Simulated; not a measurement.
**Question.** KNbO3 (cubic perovskite, Pm-3m) is relaxed with PBE in a plane-wave PAW code. What lattice parameters of the conventional cell result?

**Answer.** a = 4.026 Å.

**Question.** Is it a metal or does it have a gap at this level?

**Answer.** A gap of 1.53 eV, indirect.

Measured, for comparison: a (Å) 4.020 [high temperature; as given in Yubo Zhang, Jianwei Sun, John P. Perdew et al., Physical review. B. (2017), arXiv:1702.04817] against 4.026. The calculation is for a static lattice.

This is a known high-temperature phase of the composition, computed here at zero pressure and temperature. Symmetry was held in the PBE relaxation. At this level the phase is dynamically unstable (imaginary phonons). The run is not spin-polarised. Spin–orbit coupling is left out wherever it is not named.

Potentials: the later of the program's two PAW sets.
